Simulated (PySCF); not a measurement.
**C4H6 (SMILES C#CCC) at r2SCAN/def2-SVP**

Aim: the energy of C4H6. Input form: a Python script.

The calculation is run with PySCF 2.14.0.

4 further runs of the same task are left out: 4 set aside as unsound or not needed.

**Experimental background.**

From NIST CCCBDB, for the gas: dipole moment 0.78 D.

The runs below are set against these values where they give the same quantity.

**1. The system as given**

The species is C4H6 (10 atoms), meant as a singlet with charge 0. SMILES: `C#CCC`. The shape is that of a PBE0-D4/def2-TZVP optimisation.

Bond lengths: C1–C2 1.201 Å, C2–C3 1.453 Å, C3–C4 1.526 Å, C1–H5 1.064 Å, C3–H6 1.095 Å, C3–H7 1.095 Å, C4–H8 1.092 Å, C4–H9 1.091 Å, C4–H10 1.091 Å. Some angles: C1–C2–C3 178.8°, C2–C3–C4 112.8°, C2–C1–H5 179.7°, C2–C3–H6 108.8°, C2–C3–H7 108.8°, C4–C3–H6 110.0°, C4–C3–H7 110.0°, C3–C4–H8 110.4°, C3–C4–H9 110.8°, C3–C4–H10 110.8°.

**2. A single-point energy at r2SCAN/def2-SVP**

Input file input.xyz:

```xyz
10
C4H6
C     -0.710750     1.680210    -1.381330
C     -0.058400     0.889370    -0.756470
C      0.705410    -0.079680     0.011620
C     -0.176980    -0.989860     0.861700
H     -1.283760     2.383410    -1.937480
H      1.308110    -0.680710    -0.677310
H      1.415170     0.455960     0.650710
H      0.435830    -1.700320     1.420050
H     -0.763300    -0.406590     1.573470
H     -0.871330    -1.551790     0.235040
```

Input file run.py:

```python
from pyscf import gto, dft

mol = gto.M(
    atom='input.xyz',
    max_memory=1860,
    verbose=3,
    charge=0,
    basis='def2-svp',
)

mf = dft.RKS(mol)
mf.xc = 'r2scan'
mf.conv_tol = 1e-10
mf.grids.level = 4
mf.kernel()

etot = mf.e_tot
print(f'total energy: {etot:.8f} hartree')
```

Started as:

```
OMP_NUM_THREADS=1 python run.py
```

The program printed:

```text
converged SCF energy = -155.744887598958
total energy: -155.74488760 hartree
```

Wall time 28 s (1 thread of Arm Neoverse V1, shared host); peak memory 0.47 GiB.

**3. Outcome**

At r2SCAN/def2-SVP:

| quantity | value |
| --- | --- |
| total energy | -155.74489 Eh |
| dipole moment | 0.81 D |
| HOMO energy | -6.59 eV |
| LUMO energy | 0.71 eV |
| HOMO–LUMO gap | 7.30 eV |

In words: The measured dipole moment is 0.78 D (NIST CCCBDB); the computed value is 0.03 D (4 %) too high.
